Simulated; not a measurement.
# AlCl (triplet): correlated methods under varied settings

Aim: run AlCl (triplet) at one geometry under a spread of methods and options, and see what each costs and gives.

Method: the settings change from run to run; program: unnamed code, Gaussian basis.

22 further runs of the same task are left out: 9 for a known fault of the program, 3 that didn't finish, 10 set aside as unsound or not needed.

## (1) The geometry

The geometry is a PBE0/def2-TZVPD stationary point (not a proven minimum) of the parent state, kept for this charge and spin.

2 atoms, charge 0, spin multiplicity 3.

Atoms are counted from 1 here; the program's logs count them from 0.

Bond lengths: Al1–Cl2 2.216 Å.

Geometry (Å):

```
Al    0.0000    0.0000    0.0000
Cl    0.0000    0.0000    2.2159
```

## (2) HF/aug-cc-pVDZ

Input file in.yaml:

```yaml
crystal:
  periodic: [false, false, false]
  atoms:
    - {symbol: Al, position_ang: [0.000000, 0.000000, 0.000000]}
    - {symbol: Cl, position_ang: [0.000000, 0.000000, 2.215900]}
basis:
  gaussian: {orbitals: aug-cc-pVDZ}
magnetization: {spin_polarized: false, initial_magnetization: 2}
hamiltonian: {xc: hf}
output: {orbitals: {seedname: orbitals}}
```

Started as:

```
> dft run in.yaml --threads 1 --pin off --events-out ev --progress --plain --max-ram 2393MiB
```

Output:

```text
Functional definition: HF
  name "HF"
  cite "Fock, Z. Phys. 61, 126 (1930) doi:10.1007/BF01340294"
  parent pbe
  exchange = exact_x
  correlation = 0
539 factors; integrals over basis functions are off by at most 9.4e-4 eV
mean field evaluation 1: about -19084.6507 eV, gradient 1.0e1 eV
mean field evaluation 2: about -19084.6514 eV, gradient 1.0e1 eV
mean field evaluation 4: about -19086.2150 eV, gradient 2.1e0 eV
mean field evaluation 8: about -19086.2985 eV, gradient 1.4e-3 eV
mean field evaluation 16: about -19081.6756 eV, gradient 3.5e0 eV
mean field -19086.29846464 eV, -701.4085314179 hartree, gradient 1.3e-5 eV, S^2 2.000000; 0 other end points of the search recorded, 0 dependent functions left out
reference -19086.29846464 eV, -701.4085314179 hartree; 16, 14 occupied and 38, 40 virtual orbitals, 539 factors
Total energy: -19086.29846464 eV, -701.4085314179 hartree
```

Wall time 0.42 s (1 thread of Arm Neoverse V2, shared host).

## (3) BCCD on UHF/STO-3G

Input file in.yaml:

```yaml
crystal:
  periodic: [false, false, false]
  atoms:
    - {symbol: Al, position_ang: [0.000000, 0.000000, 0.000000]}
    - {symbol: Cl, position_ang: [0.000000, 0.000000, 2.215900]}
basis:
  gaussian: {orbitals: STO-3G, point_charges: [{charge: -0.50, position_ang: [2.863, 0.929, -0.431]}]}
magnetization: {spin_polarized: true, initial_magnetization: 2}
correlation: {method: bccd, electrons: outside_noble_gas}
scf: {lower_state_search: off}
output: {forces: true}
```

Launched as before.

Output, shortened:

```text
Functional definition: HF
  name "HF"
  cite "Fock, Z. Phys. 61, 126 (1930) doi:10.1007/BF01340294"
  parent pbe
[...]
186 factors; integrals over basis functions are off by at most 9.1e-6 eV
[...]
mean field -18871.83372521 eV, -693.5270976132 hartree, gradient 5.7e-7 eV, S^2 2.000640; 0 other end points of the search recorded, 0 dependent functions left out
10 core orbitals not correlated: weight in the atoms' cores, before any rotation towards them, 1.000 or more for the frozen orbitals, at most 0.000 for the correlated occupied ones
reference -18871.83372521 eV, -693.5270976132 hartree; 6, 4 occupied and 2, 4 virtual orbitals, 186 factors
second order -0.21548629 eV of doubles, -0.00000000 eV of singles
cycle   1  -0.26462608 eV  change   -4.9e-2 eV  update   3.1e-2
[...]
cycle  14  -0.30791070 eV  change    3.1e-8 eV  update   7.5e-8
[...]
Total energy: -18872.14163591 eV, -693.5384131228 hartree
Atom 0 at     0.000000     0.000000     0.000000 Å, force     0.460128     0.149305     1.263086 eV/Å
Atom 1 at     0.000000     0.000000     2.215900 Å, force    -0.129258    -0.041942    -1.212853 eV/Å
Dipole moment:     0.061466     0.019945    -1.093610 e Å
Checks for a lower state left out: starts, cluster_reference, orbital_swaps, neighbouring_geometries, increment
```

Run time: 0.24 s. Hardware: 1 thread of Arm Neoverse V2, shared host.

From the report: ⟨S²⟩ of the determinant 2.001 (pure triplet: 2.00); correlation -0.3079 eV; largest double amplitude 0.05.

## (4) BCCD(T) on ROHF/cc-pVDZ

Input file in.yaml:

```yaml
crystal:
  periodic: [false, false, false]
  atoms:
    - {symbol: Al, position_ang: [0.000000, 0.000000, 0.000000]}
    - {symbol: Cl, position_ang: [0.000000, 0.000000, 2.215900]}
basis:
  gaussian: {orbitals: cc-pVDZ}
magnetization: {spin_polarized: false, initial_magnetization: 2}
correlation: {method: bccd_t, electrons: outside_noble_gas}
```

Launched as before.

Output, shortened:

```text
Functional definition: HF
  name "HF"
  cite "Fock, Z. Phys. 61, 126 (1930) doi:10.1007/BF01340294"
  parent pbe
[...]
376 factors; integrals over basis functions are off by at most 5.4e-4 eV
[...]
mean field -19086.15441665 eV, -701.4032377520 hartree, gradient 1.7e-6 eV, S^2 2.000000; 4 other end points of the search recorded, 0 dependent functions left out
[...]
determinant -19086.15441665 eV, -701.4032377520 hartree, with singles and doubles -19090.89746435 eV, -701.5775415398 hartree
determinant -19083.22046846 eV, -701.2954171446 hartree, with singles and doubles -19088.24880151 eV, -701.4802049758 hartree
determinant -19082.76804939 eV, -701.2787910503 hartree, with singles and doubles -19087.94177879 eV, -701.4689220990 hartree
10 core orbitals not correlated: weight in the atoms' cores, before any rotation towards them, 1.000 or more for the frozen orbitals, at most 0.000 for the correlated occupied ones
reference -19086.15441665 eV, -701.4032377520 hartree; 6, 4 occupied and 20, 22 virtual orbitals, 376 factors
second order -4.26631515 eV of doubles, -0.01350800 eV of singles
cycle   1  -4.73798988 eV  change    5.1e-3 eV  update   8.5e-3
[...]
cycle   8  -4.73786318 eV  change   -6.7e-7 eV  update   1.1e-5
perturbative correction -0.11852766 eV, -0.0043558111 hartree
Total energy: -19091.01080750 eV, -701.5817068236 hartree
```

It took 1.1 s on 1 thread of Arm Neoverse V2, shared host.

From the report: correlation -4.8564 eV; largest double amplitude 0.04.

## (5) CASSCF(6,6)/6-31G

Input file in.yaml:

```yaml
crystal:
  periodic: [false, false, false]
  atoms:
    - {symbol: Al, position_ang: [0.000000, 0.000000, 0.000000]}
    - {symbol: Cl, position_ang: [0.000000, 0.000000, 2.215900]}
basis:
  gaussian: {orbitals: 6-31G}
magnetization: {spin_polarized: false, initial_magnetization: 2}
correlation: {active_space: {window: {electrons: 6, orbitals: 6}}}
```

Same command.

Output:

```text
Functional definition: HF
  name "HF"
  cite "Fock, Z. Phys. 61, 126 (1930) doi:10.1007/BF01340294"
  parent pbe
  exchange = exact_x
  correlation = 0
278 factors; integrals over basis functions are off by at most 1.1e-4 eV
mean field evaluation 1: about -19083.2883 eV, gradient 9.2e0 eV
mean field evaluation 2: about -19083.2908 eV, gradient 9.2e0 eV
mean field evaluation 4: about -19084.3121 eV, gradient 1.6e0 eV
mean field evaluation 8: about -19084.3576 eV, gradient 2.9e-4 eV
mean field evaluation 16: about -19084.3559 eV, gradient 3.2e-1 eV
mean field -19084.35760317 eV, -701.3372060744 hartree, gradient 1.7e-6 eV, S^2 2.000000; 2 other end points of the search recorded, 0 dependent functions left out
reference -19084.35760317 eV, -701.3372060744 hartree; 16, 14 occupied and 10, 12 virtual orbitals, 278 factors
state -19084.96536582 eV, -701.3595409397 hartree
Total energy: -19084.96536582 eV, -701.3595409397 hartree
```

Run time: 0.66 s. Hardware: 1 thread of Arm Neoverse V2, shared host.

From the report: 400 determinants; active occupations 1.99, 1.98, 1.00, 1.00, 0.02, 0.01.

## (6) CCSDT on UHF/def2-SVP

Input file in.yaml:

```yaml
crystal:
  periodic: [false, false, false]
  atoms:
    - {symbol: Al, position_ang: [0.000000, 0.000000, 0.000000]}
    - {symbol: Cl, position_ang: [0.000000, 0.000000, 2.215900]}
basis:
  gaussian: {orbitals: def2-SVP, point_charges: [{charge: -1.00, position_ang: [4.397, 0.658, 0.690]}]}
magnetization: {spin_polarized: true, initial_magnetization: 2}
correlation: {method: ccsdt, electrons: outside_noble_gas}
```

Same command.

Output, shortened:

```text
Functional definition: HF
  name "HF"
  cite "Fock, Z. Phys. 61, 126 (1930) doi:10.1007/BF01340294"
  parent pbe
[...]
528 factors; integrals over basis functions are off by at most 1.3e-7 eV
[...]
mean field -19080.11281516 eV, -701.1812129920 hartree, gradient 9.5e-6 eV, S^2 2.002699; 9 other end points of the search recorded, 0 dependent functions left out
determinant -19080.11281516 eV, -701.1812129920 hartree, with singles and doubles -19084.73655253 eV, -701.3511322064 hartree
determinant -19079.83487528 eV, -701.1709988901 hartree, with singles and doubles -19084.46397559 eV, -701.3411151885 hartree
determinant -19077.05273542 eV, -701.0687571359 hartree, with singles and doubles -19081.88874701 eV, -701.2464772839 hartree
determinant -19076.91836881 eV, -701.0638192541 hartree, with singles and doubles -19081.72965144 eV, -701.2406306295 hartree
determinant -19076.81653301 eV, -701.0600768576 hartree, with singles and doubles -19081.65257701 eV, -701.2377981966 hartree
determinant -19076.69233426 eV, -701.0555126377 hartree, with singles and doubles -19081.52619516 eV, -701.2331537492 hartree
determinant -19080.11281516 eV, -701.1812129920 hartree, with singles and doubles -19084.73717153 eV, -701.3511549542 hartree
determinant -19079.83487528 eV, -701.1709988901 hartree, with singles and doubles -19084.46461042 eV, -701.3411385180 hartree
10 core orbitals not correlated: weight in the atoms' cores, before any rotation towards them, 1.000 or more for the frozen orbitals, at most 0.000 for the correlated occupied ones
reference -19080.11281516 eV, -701.1812129920 hartree; 6, 4 occupied and 20, 22 virtual orbitals, 528 factors
second order -4.17489968 eV of doubles, -0.00000000 eV of singles
cycle   1  -4.48800837 eV  change   -3.1e-1 eV  update   5.8e-2
[...]
cycle  17  -4.74340417 eV  change   -3.0e-7 eV  update   8.3e-7
Total energy: -19084.85621933 eV, -701.3555298801 hartree
```

It took 4.4 s on 1 thread of Arm Neoverse V2, shared host.

From the report: ⟨S²⟩ of the determinant 2.003 (pure triplet: 2.00); correlation -4.7434 eV; T1 0.019; largest double amplitude 0.04.

## (7) All runs side by side

Where basis and cores are those of an earlier UCCSDT(Q)/aug-cc-pVDZ run (-19091.5789 eV), and the state is the same kind, the miss against it is given.

```tsv
level	correlated	functions	energy (eV)	from UCCSDT(Q) (meV)	time
HF/aug-cc-pVDZ		54	-19086.2985	5280.4	0.42 s
BCCD on UHF/STO-3G (beside a point charge)	outside noble gas	18	-18872.1416		0.24 s
BCCD(T) on ROHF/cc-pVDZ	outside noble gas	36	-19091.0108		1.1 s
CASSCF(6,6)/6-31G		26	-19084.9654		0.66 s
CCSDT on UHF/def2-SVP (beside a point charge)	outside noble gas	36	-19084.8562		4.4 s
```

## (8) What came out

```
quantity                                                 value
    runs                                                     5
quickest    BCCD on UHF/STO-3G (beside a point charge), 0.24 s
 slowest  CCSDT on UHF/def2-SVP (beside a point charge), 4.4 s
```

What this shows: Total energies in different bases, with other cores or another treatment of relativity can't be set against each other. CCSDT on UHF/def2-SVP (beside a point charge) took 18 times as long as BCCD on UHF/STO-3G (beside a point charge); the jobs differ in more than the method. Hartree-Fock, CASSCF and CASCI lack dynamic correlation by design.
